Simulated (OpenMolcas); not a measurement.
# HF/cc-pV5Z run of PN (SMILES N#P)

Aim: the energy change on altering one bond length of PN at HF/cc-pV5Z, from 2 runs. 

The calculation is run with OpenMolcas 26.06.

**The experiment to reproduce.**

From NIST CCCBDB, for the gas: dipole moment 2.75 D.

The results are compared with them further down.

### 1 Starting point

PN: 2 atoms, total charge 0, spin state singlet. As SMILES, `N#P`. The bond length is the measured one.

Bond lengths: N1–P2 1.491 Å.

### 2 The energy at HF/cc-pV5Z

The input, geom.xyz:

```xyz
2

N      0.000000     0.000000     0.000000
P      0.000000     0.000000     1.490866
```

The input, job.input:

```
&GATEWAY
BASLIB=$CurrDir
COORD=geom.xyz
BASIS=cc-pV5Z
GROUP=NoSym
&SEWARD
&SCF
PRORBITALS=0
```

The basis set cc-pV5Z is read from a file made from the Basis Set Exchange's data (not shown).

Launch:

```bash
$ export MOLCAS_MEM=1860
$ pymolcas job.input > job.log
```

Log:

```text
--- Start Module: gateway ---
[...]
--- Stop Module: gateway /rc=_RC_ALL_IS_WELL_ ---
--- Start Module: seward ---
[...]
      Basis functions          186
[...]
--- Stop Module: seward /rc=_RC_ALL_IS_WELL_ ---
[...]
--- Start Module: scf ---
[...]
       Convergence after  12 Iterations
[...]
::    Total SCF energy                               -395.1875453831
[...]
      Total spin, S                                     0.0000000000
[...]
      Total electronic charge=   22.000000
      Total            charge=   -0.000000
[...]
      Dipole Moment (debye):
      Origin of the operator (angstrom)=    0.0000    0.0000    1.0267
                   X=  2.3110E-15               Y=  1.1949E-15               Z=  3.2670E+00           Total=  3.2670E+00
      Quadrupole Moment (debye*angstrom):
[...]
--- Stop Module: scf /rc=_RC_ALL_IS_WELL_ ---
[...]
```

Run time: 37 s. Hardware: 1 thread of Arm Neoverse V1, shared host; peak memory 1.8 GiB.

### 3 The distorted shape at the same level

The input, geom.xyz:

```xyz
2

N      0.000000     0.000000    -0.745434
P      0.000000     0.000000     1.490866
```

The input, job.input:

```
* NP Hartree-Fock

&GATEWAY
  BasLib=$CurrDir
  Coord=geom.xyz
  Basis=cc-pV5Z
  Group=NoSym

&SEWARD

&SCF
  PrOrbitals=0
```

The basis set cc-pV5Z is read from a file made from the Basis Set Exchange's data (not shown).

Launch:

```bash
$ export MOLCAS_MEM=1860
$ pymolcas job.input > job.log
```

Log:

```text
--- Start Module: gateway ---
[...]
--- Stop Module: gateway /rc=_RC_ALL_IS_WELL_ ---
--- Start Module: seward ---
[...]
      Basis functions          186
[...]
--- Stop Module: seward /rc=_RC_ALL_IS_WELL_ ---
[...]
--- Start Module: scf ---
[...]
       Convergence after  20 Iterations
[...]
::    Total SCF energy                               -394.8694900400
[...]
      Total spin, S                                     0.0000000000
[...]
      Total electronic charge=   22.000000
      Total            charge=   -0.000000
[...]
      Dipole Moment (debye):
      Origin of the operator (angstrom)=    0.0000    0.0000    0.7946
                   X= -5.3766E-15               Y=  2.6841E-15               Z=  2.9084E+00           Total=  2.9084E+00
      Quadrupole Moment (debye*angstrom):
[...]
--- Stop Module: scf /rc=_RC_ALL_IS_WELL_ ---
[...]
```

It took 52 s on 1 thread of Arm Neoverse V1, shared host; peak memory 1.8 GiB.

### 4 Results

Level: HF/cc-pV5Z.

```
                                                         quantity          value
                                        first shape: total energy  -395.18755 Eh
                                       first shape: dipole moment         3.27 D
                                         first shape: HOMO energy      -12.06 eV
                                         first shape: LUMO energy        1.03 eV
                                       first shape: HOMO–LUMO gap       13.09 eV
                                    distorted shape: total energy  -394.86949 Eh
                                   distorted shape: dipole moment         2.91 D
                                     distorted shape: HOMO energy       -9.39 eV
                                     distorted shape: LUMO energy       -1.65 eV
                                   distorted shape: HOMO–LUMO gap        7.75 eV
energy change with the N1–P2 bond stretched from 1.491 to 2.236 Å       8.655 eV
```

With the N1–P2 bond stretched from 1.491 to 2.236 Å the energy rises by 8.65 eV (835 kJ/mol). The first shape isn't relaxed at this level, so the change isn't measured from a minimum. A restricted reference can't describe the breaking bond well at this length. The measured dipole moment is 2.75 D (NIST CCCBDB); the computed value is 0.52 D (19 %) too high.
